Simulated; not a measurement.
## Te2Pt, first-principles data

Te$_{2}$Pt:
```cif
data_PtTe2
_chemical_formula_sum 'Te2 Pt1'
_space_group_name_H-M_alt 'P-3m1'
_space_group_IT_number 164
_space_group_name_Hall '-P 3 2"'
_cell_length_a 4.04768
_cell_length_b 4.04768
_cell_length_c 5.49464
_cell_angle_alpha 90.000
_cell_angle_beta 90.000
_cell_angle_gamma 120.000
loop_
_atom_site_label
_atom_site_type_symbol
_atom_site_symmetry_multiplicity
_atom_site_Wyckoff_symbol
_atom_site_fract_x
_atom_site_fract_y
_atom_site_fract_z
_atom_site_occupancy
Te1 Te 2 d 0.33333 0.66667 0.24849 1
Pt1 Pt 1 a 0.00000 0.00000 0.00000 1
```

Space group P-3m1 (No. 164); conventional cell a = b = 4.0477 Å, c = 5.4946 Å, α = β = 90.00°, γ = 120.00°.

Method: the unnamed program at the r²SCAN level (PAW). Geometry: relaxed at this level of theory. Other levels are named where they apply.

### Cell and energy

* **Volume per atom**: 25.99 Å³
* **Density**: 9.59 g/cm³
* **Formation energy from the elements (no fitted shifts)**: -0.43 eV/atom

### Electronic structure

Electronic character: metallic (no gap)
Density of states at the Fermi level: 0.37 states/eV per atom (mean over ±0.08 eV)

Measured values beside these (the calculation is for a static lattice, so differences also hold thermal and zero-point effects unless the basis says static lattice):

| quantity | measured | r²SCAN | basis and source |
|---|---|---|---|
| a (Å) | 4.026 | 4.048 | temperature not stated; as given in arXiv:2312.15371 |
| c (Å) | 5.221 | 5.495 | temperature not stated; as given in arXiv:2312.15371 |

The cell was relaxed with r²SCAN under the symmetry of its start. No spin polarisation was allowed. A crystal of weakly bound layers computed without a dispersion correction: the cell and the soft elastic constants depend strongly on that. The references are the lowest solids computed at this level, not always the standard phases. Spin–orbit coupling is left out wherever it is not named.

Potentials: the earlier of the program's two PAW sets. The files were generated under PBE; for other functionals the program regenerates the frozen cores, and for LDA and PBEsol the local potential too.
